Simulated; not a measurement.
# AlSiH₅ (singlet): wave-function methods side by side at distance Al1–H4 along a hydrogen transfer = 2.161 Å, cc-pVDZ

Aim: climb from Hartree-Fock through coupled cluster and multireference methods for AlSiH₅ (singlet) at one geometry and basis, and see what each rung misses.

The runs use an electronic-structure code, Gaussian basis; cc-pVDZ, core rule «outside noble gas», up to 10 orbitals frozen.

The runs, in order: UHF; CCSD(T) on RHF; CCSD(T) on UHF; BCCD(T) on RHF; CISD; CCSDT(Q) on RHF; CCSDT(Q) on UHF; CASSCF and MRCISD+Q, 2 electrons in 2 orbitals; CASSCF and NEVPT2, 2 electrons in 2 orbitals; CASSCF and MRCISD+Q, 8 electrons in 8 orbitals; CASSCF and NEVPT2, 8 electrons in 8 orbitals.

6 further runs of the same task are left out: 5 that didn't finish, 1 set aside as unsound or not needed.

## Step 1: The system

The geometry derives from fragments relaxed apart (PBE0/def2-TZVP) and kept rigid, so it is no stationary point. A hydrogen atom is moved between rigid fragments.

7 atoms, charge 0, spin multiplicity 1.

Atoms are counted from 1 here; the program's logs count them from 0.

Bond lengths: Al1–H2 1.586 Å, Al1–H3 1.586 Å, H4–Si5 1.670 Å, Si5–H6 1.526 Å, Si5–H7 1.526 Å. Angles: H2–Al1–H3 120.0°, H4–Si5–H6 113.7°, H4–Si5–H7 113.7°, H6–Si5–H7 91.2°.

In the tables R marks a restricted determinant and U an unrestricted one; 'pair' is the active space of 2 electrons in 2 orbitals; 'frontier' is the active space of 8 electrons in 8 orbitals; energies count from the table's Hartree-Fock row.

## Step 2: UHF

Contents of in.yaml:

```yaml
crystal:
  periodic: [false, false, false]
  atoms:
    - {symbol: Al, position_ang: [-1.948736, 0.029322, 0.000000]}
    - {symbol: H, position_ang: [-2.741660, 1.402706, 0.000000]}
    - {symbol: H, position_ang: [-2.741660, -1.344062, 0.000000]}
    - {symbol: H, position_ang: [0.212264, 0.029322, 0.000000]}
    - {symbol: Si, position_ang: [1.882264, 0.029322, 0.000000]}
    - {symbol: H, position_ang: [2.494444, -0.844962, 1.090012]}
    - {symbol: H, position_ang: [2.494444, -0.844962, -1.090012]}
basis:
  gaussian: {orbitals: cc-pVDZ}
magnetization: {spin_polarized: true, initial_magnetization: 0}
hamiltonian: {xc: hf}
output: {orbitals: {seedname: orbitals}}
```

The run is started by

```bash
$ dft run in.yaml --threads 1 --pin off --events-out ev --progress --plain --max-ram 2393MiB
```

What it wrote:

```text
Functional definition: HF
  name "HF"
  cite "Fock, Z. Phys. 61, 126 (1930) doi:10.1007/BF01340294"
  parent pbe
  exchange = exact_x
  correlation = 0
578 factors; integrals over basis functions are off by at most 1.3e-3 eV
mean field evaluation 1: about -14518.7006 eV, gradient 9.8e0 eV
mean field evaluation 2: about -14518.7026 eV, gradient 9.8e0 eV
mean field evaluation 4: about -14520.0619 eV, gradient 1.0e0 eV
mean field evaluation 8: about -14520.0841 eV, gradient 3.5e-3 eV
mean field evaluation 16: about -14520.5806 eV, gradient 6.3e-4 eV
mean field evaluation 32: about -14517.5040 eV, gradient 1.1e1 eV
mean field evaluation 64: about -14518.9303 eV, gradient 2.7e0 eV
mean field evaluation 96: about -14520.0841 eV, gradient 4.1e-3 eV
mean field -14520.58064029 eV, -533.6214961276 hartree, gradient 2.7e-5 eV, S^2 0.811897; 3 other end points of the search recorded, 0 dependent functions left out
reference -14520.58064029 eV, -533.6214961276 hartree; 16, 16 occupied and 45, 45 virtual orbitals, 578 factors
Total energy: -14520.58064029 eV, -533.6214961276 hartree
```

Wall time 0.72 s (1 thread of AMD EPYC 9R45, shared host).

From the report: ⟨S²⟩ of the determinant 0.812 (pure singlet: 0.00). The determinant is far from a pure spin state, so its energy mixes those of several spin states (harmless only where they are near-degenerate, as at dissociation).

The unrestricted solution breaks the spin symmetry, so the restricted determinant is unstable here.

## Step 3: CCSD(T) on RHF

Edit in.yaml of step 2 so:

```diff
@@ -12,4 +12,3 @@
   gaussian: {orbitals: cc-pVDZ}
-magnetization: {spin_polarized: true, initial_magnetization: 0}
-hamiltonian: {xc: hf}
-output: {orbitals: {seedname: orbitals}}
+magnetization: {spin_polarized: false}
+correlation: {method: ccsd_t, electrons: outside_noble_gas}
```

Launched as before.

What it wrote:

```text
Functional definition: HF
  name "HF"
  cite "Fock, Z. Phys. 61, 126 (1930) doi:10.1007/BF01340294"
  parent pbe
  exchange = exact_x
  correlation = 0
578 factors; integrals over basis functions are off by at most 1.3e-3 eV
mean field evaluation 1: about -14518.7006 eV, gradient 1.4e1 eV
mean field evaluation 2: about -14518.7026 eV, gradient 1.4e1 eV
mean field evaluation 4: about -14520.0619 eV, gradient 1.4e0 eV
mean field evaluation 8: about -14520.0841 eV, gradient 7.4e-4 eV
mean field evaluation 16: about -14520.0827 eV, gradient 1.3e-1 eV
mean field evaluation 32: about -14515.0557 eV, gradient 2.1e1 eV
mean field -14520.08409990 eV, -533.6032486048 hartree, gradient 2.7e-6 eV, S^2 0.000000; 1 other end points of the search recorded, 0 dependent functions left out; unrestricted orbitals would lower it
10 core orbitals not correlated: weight in the atoms' cores, before any rotation towards them, 1.000 or more for the frozen orbitals, at most 0.000 for the correlated occupied ones
reference -14520.08409990 eV, -533.6032486048 hartree; 6, 6 occupied and 45, 45 virtual orbitals, 578 factors
second order -4.97892537 eV of doubles, -0.00000000 eV of singles
cycle   1  -5.91513487 eV  change   -9.4e-1 eV  update   9.5e-2
cycle   2  -6.30176545 eV  change   -3.9e-1 eV  update   4.3e-2
cycle   3  -6.36937706 eV  change   -6.8e-2 eV  update   2.6e-2
cycle   4  -6.36940470 eV  change   -2.8e-5 eV  update   1.5e-2
cycle   5  -6.37058350 eV  change   -1.2e-3 eV  update   7.6e-3
cycle   6  -6.37193700 eV  change   -1.4e-3 eV  update   3.8e-3
cycle   7  -6.37180102 eV  change    1.4e-4 eV  update   1.5e-3
cycle   8  -6.37234138 eV  change   -5.4e-4 eV  update   6.8e-4
cycle   9  -6.37243470 eV  change   -9.3e-5 eV  update   2.4e-4
cycle  10  -6.37227635 eV  change    1.6e-4 eV  update   9.2e-5
cycle  11  -6.37228895 eV  change   -1.3e-5 eV  update   3.9e-5
cycle  12  -6.37230654 eV  change   -1.8e-5 eV  update   1.3e-5
cycle  13  -6.37232030 eV  change   -1.4e-5 eV  update   4.8e-6
cycle  14  -6.37232353 eV  change   -3.2e-6 eV  update   1.9e-6
perturbative correction -0.20937264 eV, -0.0076943026 hartree
Total energy: -14526.66579606 eV, -533.8451214776 hartree
```

Wall time 0.66 s (1 thread of AMD EPYC 9R45, shared host).

From the report: correlation -6.5817 eV; T1 0.032; largest double amplitude 0.19.

## Step 4: CCSD(T) on UHF

Edit in.yaml of step 3 so:

```diff
@@ -12,3 +12,3 @@
   gaussian: {orbitals: cc-pVDZ}
-magnetization: {spin_polarized: false}
+magnetization: {spin_polarized: true, initial_magnetization: 0}
 correlation: {method: ccsd_t, electrons: outside_noble_gas}
```

The command is unchanged.

What it wrote:

```text
Functional definition: HF
  name "HF"
  cite "Fock, Z. Phys. 61, 126 (1930) doi:10.1007/BF01340294"
  parent pbe
  exchange = exact_x
  correlation = 0
578 factors; integrals over basis functions are off by at most 1.3e-3 eV
mean field evaluation 1: about -14518.7006 eV, gradient 9.8e0 eV
mean field evaluation 2: about -14518.7026 eV, gradient 9.8e0 eV
mean field evaluation 4: about -14520.0619 eV, gradient 1.0e0 eV
mean field evaluation 8: about -14520.0841 eV, gradient 3.5e-3 eV
mean field evaluation 16: about -14520.5806 eV, gradient 5.9e-4 eV
mean field evaluation 32: about -14518.7008 eV, gradient 9.8e0 eV
mean field evaluation 64: about -14520.5806 eV, gradient 4.2e-5 eV
mean field evaluation 96: about -14520.3202 eV, gradient 2.7e0 eV
mean field evaluation 128: about -14520.5805 eV, gradient 4.0e-2 eV
mean field evaluation 160: about -14519.3048 eV, gradient 6.8e-4 eV
mean field evaluation 192: about -14520.0841 eV, gradient 2.4e-2 eV
mean field evaluation 224: about -14514.8098 eV, gradient 6.1e-4 eV
mean field evaluation 256: about -14519.2800 eV, gradient 7.4e-1 eV
mean field evaluation 288: about -14513.0061 eV, gradient 4.2e-1 eV
mean field -14520.58064029 eV, -533.6214961276 hartree, gradient 1.5e-6 eV, S^2 0.811899; 11 other end points of the search recorded, 0 dependent functions left out
determinant -14520.58064029 eV, -533.6214961276 hartree, with singles and doubles -14526.38034350 eV, -533.8346312894 hartree
determinant -14519.30477085 eV, -533.5746087906 hartree, with singles and doubles -14524.98343537 eV, -533.7832958624 hartree
determinant -14520.08409990 eV, -533.6032486048 hartree, with singles and doubles -14526.45513691 eV, -533.8373798966 hartree
10 core orbitals not correlated: weight in the atoms' cores, before any rotation towards them, 1.000 or more for the frozen orbitals, at most 0.000 for the correlated occupied ones
reference -14520.58064029 eV, -533.6214961276 hartree; 6, 6 occupied and 45, 45 virtual orbitals, 578 factors
second order -4.40185447 eV of doubles, -0.00000000 eV of singles
cycle   1  -5.80144917 eV  change   -1.7e-3 eV  update   8.5e-3
cycle   2  -5.80885062 eV  change   -7.4e-3 eV  update   7.4e-3
cycle   3  -5.81386894 eV  change   -5.0e-3 eV  update   5.9e-3
cycle   4  -5.82211543 eV  change   -8.2e-3 eV  update   4.6e-3
cycle   5  -5.83155395 eV  change   -9.4e-3 eV  update   2.3e-3
cycle   6  -5.83683279 eV  change   -5.3e-3 eV  update   9.7e-4
cycle   7  -5.83769576 eV  change   -8.6e-4 eV  update   3.8e-4
cycle   8  -5.83739652 eV  change    3.0e-4 eV  update   2.2e-4
cycle   9  -5.83724249 eV  change    1.5e-4 eV  update   1.3e-4
cycle  10  -5.83729234 eV  change   -5.0e-5 eV  update   7.3e-5
cycle  11  -5.83734427 eV  change   -5.2e-5 eV  update   3.6e-5
cycle  12  -5.83737476 eV  change   -3.0e-5 eV  update   1.7e-5
cycle  13  -5.83735716 eV  change    1.8e-5 eV  update   7.3e-6
cycle  14  -5.83735335 eV  change    3.8e-6 eV  update   2.9e-6
perturbative correction -0.17273453 eV, -0.0063478769 hartree
Total energy: -14526.59072817 eV, -533.8423627834 hartree
```

It took 3.5 s on 1 thread of AMD EPYC 9R45, shared host.

From the report: ⟨S²⟩ of the determinant 0.812 (pure singlet: 0.00); correlation -6.0101 eV; T1 0.063; largest double amplitude 0.15. The determinant is far from a pure spin state, so its energy mixes those of several spin states (harmless only where they are near-degenerate, as at dissociation).

## Step 5: BCCD(T) on RHF

Edit in.yaml of step 4 so:

```diff
@@ -12,3 +12,3 @@
   gaussian: {orbitals: cc-pVDZ}
-magnetization: {spin_polarized: true, initial_magnetization: 0}
-correlation: {method: ccsd_t, electrons: outside_noble_gas}
+magnetization: {spin_polarized: false}
+correlation: {method: bccd_t, electrons: outside_noble_gas}
```

Launched as before.

What it wrote:

```text
Functional definition: HF
  name "HF"
  cite "Fock, Z. Phys. 61, 126 (1930) doi:10.1007/BF01340294"
  parent pbe
  exchange = exact_x
  correlation = 0
578 factors; integrals over basis functions are off by at most 1.3e-3 eV
mean field evaluation 1: about -14518.7006 eV, gradient 1.4e1 eV
mean field evaluation 2: about -14518.7026 eV, gradient 1.4e1 eV
mean field evaluation 4: about -14520.0619 eV, gradient 1.4e0 eV
mean field evaluation 8: about -14520.0841 eV, gradient 7.4e-4 eV
mean field evaluation 16: about -14520.0827 eV, gradient 1.3e-1 eV
mean field evaluation 32: about -14515.0557 eV, gradient 2.1e1 eV
mean field -14520.08409990 eV, -533.6032486048 hartree, gradient 2.7e-6 eV, S^2 0.000000; 1 other end points of the search recorded, 0 dependent functions left out; unrestricted orbitals would lower it
10 core orbitals not correlated: weight in the atoms' cores, before any rotation towards them, 1.000 or more for the frozen orbitals, at most 0.000 for the correlated occupied ones
reference -14520.08409990 eV, -533.6032486048 hartree; 6, 6 occupied and 45, 45 virtual orbitals, 578 factors
second order -4.97892537 eV of doubles, -0.00000000 eV of singles
cycle   1  -5.93508481 eV  change   -9.6e-1 eV  update   9.5e-2
cycle   2  -6.30066559 eV  change   -3.7e-1 eV  update   4.2e-2
cycle   3  -6.37169839 eV  change   -7.1e-2 eV  update   2.6e-2
cycle   4  -6.36275342 eV  change    8.9e-3 eV  update   1.4e-2
cycle   5  -6.36228935 eV  change    4.6e-4 eV  update   7.4e-3
cycle   6  -6.36087367 eV  change    1.4e-3 eV  update   3.5e-3
cycle   7  -6.36069646 eV  change    1.8e-4 eV  update   1.3e-3
cycle   8  -6.36109206 eV  change   -4.0e-4 eV  update   5.7e-4
cycle   9  -6.36108659 eV  change    5.5e-6 eV  update   2.3e-4
cycle  10  -6.36093562 eV  change    1.5e-4 eV  update   8.0e-5
cycle  11  -6.36095355 eV  change   -1.8e-5 eV  update   3.2e-5
cycle  12  -6.36097184 eV  change   -1.8e-5 eV  update   1.3e-5
cycle  13  -6.36098663 eV  change   -1.5e-5 eV  update   5.4e-6
cycle  14  -6.36099037 eV  change   -3.7e-6 eV  update   2.1e-6
perturbative correction -0.21813580 eV, -0.0080163427 hartree
Total energy: -14526.66322607 eV, -533.8450270321 hartree
```

Wall time 0.78 s (1 thread of AMD EPYC 9R45, shared host).

From the report: correlation -6.5791 eV; largest double amplitude 0.19.

## Step 6: CISD

Edit in.yaml of step 5 so:

```diff
@@ -12,3 +12,2 @@
   gaussian: {orbitals: cc-pVDZ}
-magnetization: {spin_polarized: false}
-correlation: {method: bccd_t, electrons: outside_noble_gas}
+correlation: {active_space: {ras: {orbitals: [6, 0, 45], electrons: 12, max_holes: 2, max_particles: 2}, fixed_orbitals: true}}
```

The command is unchanged.

What it wrote:

```text
Functional definition: HF
  name "HF"
  cite "Fock, Z. Phys. 61, 126 (1930) doi:10.1007/BF01340294"
  parent pbe
  exchange = exact_x
  correlation = 0
578 factors; integrals over basis functions are off by at most 1.3e-3 eV
mean field evaluation 1: about -14518.7006 eV, gradient 1.4e1 eV
mean field evaluation 2: about -14518.7026 eV, gradient 1.4e1 eV
mean field evaluation 4: about -14520.0619 eV, gradient 1.4e0 eV
mean field evaluation 8: about -14520.0841 eV, gradient 7.4e-4 eV
mean field evaluation 16: about -14519.7564 eV, gradient 3.9e0 eV
mean field -14520.08409990 eV, -533.6032486048 hartree, gradient 2.7e-6 eV, S^2 0.000000; 1 other end points of the search recorded, 0 dependent functions left out
reference -14520.08409990 eV, -533.6032486048 hartree; 16, 16 occupied and 45, 45 virtual orbitals, 578 factors
state -14525.77731222 eV, -533.8124702987 hartree
Total energy: -14525.77731222 eV, -533.8124702987 hartree
```

Run time: 0.99 s. Hardware: 1 thread of AMD EPYC 9R45, shared host.

From the report: 53,881 determinants.

## Step 7: CCSDT(Q) on RHF

Edit in.yaml of step 6 so:

```diff
@@ -12,2 +12,3 @@
   gaussian: {orbitals: cc-pVDZ}
-correlation: {active_space: {ras: {orbitals: [6, 0, 45], electrons: 12, max_holes: 2, max_particles: 2}, fixed_orbitals: true}}
+magnetization: {spin_polarized: false}
+correlation: {method: ccsdt_q, electrons: outside_noble_gas}
```

Launched as before.

What it wrote:

```text
Functional definition: HF
  name "HF"
  cite "Fock, Z. Phys. 61, 126 (1930) doi:10.1007/BF01340294"
  parent pbe
  exchange = exact_x
  correlation = 0
1165 factors; integrals over basis functions are off by at most 2.3e-7 eV
mean field evaluation 1: about -14518.7005 eV, gradient 1.4e1 eV
mean field evaluation 2: about -14518.7026 eV, gradient 1.4e1 eV
mean field evaluation 4: about -14520.0619 eV, gradient 1.4e0 eV
mean field evaluation 8: about -14520.0842 eV, gradient 7.4e-4 eV
mean field evaluation 16: about -14520.0827 eV, gradient 1.3e-1 eV
mean field evaluation 32: about -14515.0557 eV, gradient 2.1e1 eV
mean field -14520.08415286 eV, -533.6032505512 hartree, gradient 2.8e-6 eV, S^2 0.000000; 1 other end points of the search recorded, 0 dependent functions left out; unrestricted orbitals would lower it
10 core orbitals not correlated: weight in the atoms' cores, before any rotation towards them, 1.000 or more for the frozen orbitals, at most 0.000 for the correlated occupied ones
reference -14520.08415286 eV, -533.6032505512 hartree; 6, 6 occupied and 45, 45 virtual orbitals, 1165 factors
second order -4.97901592 eV of doubles, -0.00000000 eV of singles
cycle   1  -5.91514443 eV  change   -9.4e-1 eV  update   1.0e-1
cycle   2  -6.39393978 eV  change   -4.8e-1 eV  update   5.5e-2
cycle   3  -6.59156647 eV  change   -2.0e-1 eV  update   3.9e-2
cycle   4  -6.61068844 eV  change   -1.9e-2 eV  update   2.3e-2
cycle   5  -6.63003880 eV  change   -1.9e-2 eV  update   1.5e-2
cycle   6  -6.63778420 eV  change   -7.7e-3 eV  update   7.8e-3
cycle   7  -6.63510659 eV  change    2.7e-3 eV  update   4.3e-3
cycle   8  -6.63728907 eV  change   -2.2e-3 eV  update   2.0e-3
cycle   9  -6.63835707 eV  change   -1.1e-3 eV  update   8.8e-4
cycle  10  -6.63785879 eV  change    5.0e-4 eV  update   4.7e-4
cycle  11  -6.63759198 eV  change    2.7e-4 eV  update   2.2e-4
cycle  12  -6.63754182 eV  change    5.0e-5 eV  update   1.1e-4
cycle  13  -6.63757542 eV  change   -3.4e-5 eV  update   4.9e-5
cycle  14  -6.63761997 eV  change   -4.5e-5 eV  update   2.3e-5
cycle  15  -6.63764465 eV  change   -2.5e-5 eV  update   1.1e-5
cycle  16  -6.63764051 eV  change    4.1e-6 eV  update   4.9e-6
cycle  17  -6.63763004 eV  change    1.0e-5 eV  update   2.4e-6
cycle  18  -6.63762845 eV  change    1.6e-6 eV  update   1.0e-6
cycle  19  -6.63762713 eV  change    1.3e-6 eV  update   5.0e-7
perturbative correction -0.01647366 eV, -0.0006053960 hartree
Total energy: -14526.73825366 eV, -533.8477842451 hartree
```

Run time: 9.5 s. Hardware: 1 thread of AMD EPYC 9R45, shared host; peak memory 0.38 GiB.

From the report: correlation -6.6541 eV; T1 0.039; largest double amplitude 0.26.

## Step 8: CCSDT(Q) on UHF

Edit in.yaml of step 7 so:

```diff
@@ -12,3 +12,3 @@
   gaussian: {orbitals: cc-pVDZ}
-magnetization: {spin_polarized: false}
+magnetization: {spin_polarized: true, initial_magnetization: 0}
 correlation: {method: ccsdt_q, electrons: outside_noble_gas}
```

The command is unchanged.

What it wrote:

```text
Functional definition: HF
  name "HF"
  cite "Fock, Z. Phys. 61, 126 (1930) doi:10.1007/BF01340294"
  parent pbe
  exchange = exact_x
  correlation = 0
1165 factors; integrals over basis functions are off by at most 2.3e-7 eV
mean field evaluation 1: about -14518.7005 eV, gradient 9.8e0 eV
mean field evaluation 2: about -14518.7026 eV, gradient 9.8e0 eV
mean field evaluation 4: about -14520.0619 eV, gradient 1.0e0 eV
mean field evaluation 8: about -14520.0842 eV, gradient 3.5e-3 eV
mean field evaluation 16: about -14520.5807 eV, gradient 6.6e-4 eV
mean field evaluation 32: about -14518.7007 eV, gradient 9.8e0 eV
mean field evaluation 64: about -14520.5807 eV, gradient 4.4e-5 eV
mean field evaluation 96: about -14520.3201 eV, gradient 2.7e0 eV
mean field evaluation 128: about -14520.5806 eV, gradient 4.0e-2 eV
mean field evaluation 160: about -14519.3048 eV, gradient 6.8e-4 eV
mean field evaluation 192: about -14520.0841 eV, gradient 2.5e-2 eV
mean field evaluation 224: about -14514.8099 eV, gradient 7.4e-4 eV
mean field evaluation 256: about -14519.2800 eV, gradient 7.4e-1 eV
mean field evaluation 288: about -14513.0063 eV, gradient 4.2e-1 eV
mean field -14520.58070573 eV, -533.6214985324 hartree, gradient 1.6e-6 eV, S^2 0.811903; 11 other end points of the search recorded, 0 dependent functions left out
determinant -14520.58070573 eV, -533.6214985324 hartree, with singles and doubles -14526.38039592 eV, -533.8346332158 hartree
determinant -14519.30483765 eV, -533.5746112455 hartree, with singles and doubles -14524.98348737 eV, -533.7832977733 hartree
determinant -14520.08415286 eV, -533.6032505512 hartree, with singles and doubles -14526.45519132 eV, -533.8373818959 hartree
10 core orbitals not correlated: weight in the atoms' cores, before any rotation towards them, 1.000 or more for the frozen orbitals, at most 0.000 for the correlated occupied ones
reference -14520.58070573 eV, -533.6214985324 hartree; 6, 6 occupied and 45, 45 virtual orbitals, 1165 factors
second order -4.40192199 eV of doubles, -0.00000000 eV of singles
cycle   1  -5.32118017 eV  change   -9.2e-1 eV  update   9.0e-2
cycle   2  -5.84407218 eV  change   -5.2e-1 eV  update   4.5e-2
cycle   3  -5.90242535 eV  change   -5.8e-2 eV  update   2.9e-2
cycle   4  -5.93997878 eV  change   -3.8e-2 eV  update   2.4e-2
cycle   5  -5.96082953 eV  change   -2.1e-2 eV  update   2.0e-2
cycle   6  -5.99709444 eV  change   -3.6e-2 eV  update   1.7e-2
cycle   7  -6.02752861 eV  change   -3.0e-2 eV  update   1.3e-2
cycle   8  -6.06558382 eV  change   -3.8e-2 eV  update   1.1e-2
cycle   9  -6.09290261 eV  change   -2.7e-2 eV  update   8.7e-3
cycle  10  -6.10725521 eV  change   -1.4e-2 eV  update   5.9e-3
cycle  11  -6.12205268 eV  change   -1.5e-2 eV  update   3.8e-3
cycle  12  -6.12970340 eV  change   -7.7e-3 eV  update   2.4e-3
cycle  13  -6.13104607 eV  change   -1.3e-3 eV  update   1.1e-3
cycle  14  -6.13208222 eV  change   -1.0e-3 eV  update   5.7e-4
cycle  15  -6.13176551 eV  change    3.2e-4 eV  update   3.7e-4
cycle  16  -6.13129365 eV  change    4.7e-4 eV  update   1.5e-4
cycle  17  -6.13132827 eV  change   -3.5e-5 eV  update   7.6e-5
cycle  18  -6.13141618 eV  change   -8.8e-5 eV  update   4.5e-5
cycle  19  -6.13154235 eV  change   -1.3e-4 eV  update   2.7e-5
cycle  20  -6.13157272 eV  change   -3.0e-5 eV  update   1.4e-5
cycle  21  -6.13157225 eV  change    4.7e-7 eV  update   7.4e-6
cycle  22  -6.13156808 eV  change    4.2e-6 eV  update   4.3e-6
cycle  23  -6.13157156 eV  change   -3.5e-6 eV  update   2.7e-6
cycle  24  -6.13157411 eV  change   -2.6e-6 eV  update   1.4e-6
cycle  25  -6.13157648 eV  change   -2.4e-6 eV  update   8.0e-7
cycle  26  -6.13157868 eV  change   -2.2e-6 eV  update   5.1e-7
cycle  27  -6.13157925 eV  change   -5.7e-7 eV  update   2.6e-7
perturbative correction -0.02491685 eV, -0.0009156773 hartree
Total energy: -14526.73720183 eV, -533.8477455912 hartree
```

Wall time 42 s (1 thread of AMD EPYC 9R45, shared host); peak memory 0.73 GiB.

From the report: ⟨S²⟩ of the determinant 0.812 (pure singlet: 0.00); correlation -6.1565 eV; T1 0.107; largest double amplitude 0.36. The determinant is far from a pure spin state, so its energy mixes those of several spin states (harmless only where they are near-degenerate, as at dissociation).

(Part 1 of 2 ends here.)
